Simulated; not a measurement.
We consider rock-salt SrTe, described by rVV10 (plane waves, PAW).

Settings: plane-wave cutoff 520 eV, 10×10×10 k mesh, Fermi–Dirac smearing 0.01 eV, scalar-relativistic PAW data made under PBE.

Cell (relaxed at this level):

Space group Fm-3m (No. 225); a = 6.710 Å, b = 6.710 Å, c = 6.710 Å, α = 90.00°, β = 90.00°, γ = 90.00°

```json
[
 {"atom": "Sr", "site": "4a", "symmetry": "m-3m", "x": "0.0000", "y": "0.0000", "z": "0.0000"},
 {"atom": "Te", "site": "4b", "symmetry": "m-3m", "x": "0.5000", "y": "0.5000", "z": "0.5000"}
]
```
(The calculation used a cell of 2 atoms; values per cell refer to that cell.)

Problem. Give the computed pressure derivative B′ of the bulk modulus, bulk modulus, smallest direct gap on the k points sampled, band gap and Γ–Γ gap.

Solution. 
- pressure derivative B′ of the bulk modulus = 4.2
- bulk modulus = 34.7 GPa
- smallest direct gap on the k points sampled = 2.41 eV
- band gap = 1.68 eV
- Γ–Γ gap = 2.64 eV

Measured, for comparison: bulk modulus 39.5 GPa (temperature not stated, no zero-point or thermal correction; as tabulated in Roshan et al. (2021), arXiv:2110.13857). Computed (rounded) less measured: bulk modulus -12 %.

Spin–orbit coupling is not included; with these elements it can move the gap by several tenths of an eV or more.

Computing time: very roughly 50 core-seconds.

The program is a quantum-chemistry and plane-wave code.
